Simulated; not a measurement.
According to PBE (plane waves, PAW), Na₂Te in the anti-fluorite structure (Fm-3m) relaxes to a = 7.331 Å. Na has 4 nearest neighbours from 3.17 Å (tetrahedral); Te has 8 nearest neighbours from 3.17 Å (cubic). Against the elements it lies at -0.94 eV/atom, with no fitted shifts.

The Kohn–Sham gap is 2.03 eV (direct). The valence maximum lies at Γ and the conduction minimum at Γ.

Measured, for comparison: ΔH_f (eV/atom) -1.16 [room temperature; 298 K; as given in Amanda Wang, Ryan Kingsbury, Matthew McDermott et al., Scientific Reports (2021), doi:10.1038/s41598-021-94550-5] against -0.94. The calculation is for a static lattice.

The workflow started from a Materials Project entry (that database holds measured and hypothetical structures alike); the Crystallography Open Database files this formula in space group No. 225, but the cells were not matched. Its standing as an ambient phase is unchecked. The cell was relaxed with PBE under the symmetry of its start; its stability against distortions is not shown here. The references are the lowest solids computed at this level, not always the standard phases. Spin–orbit coupling is left out wherever it is not named.

Potentials: the later of the program's two PAW sets.
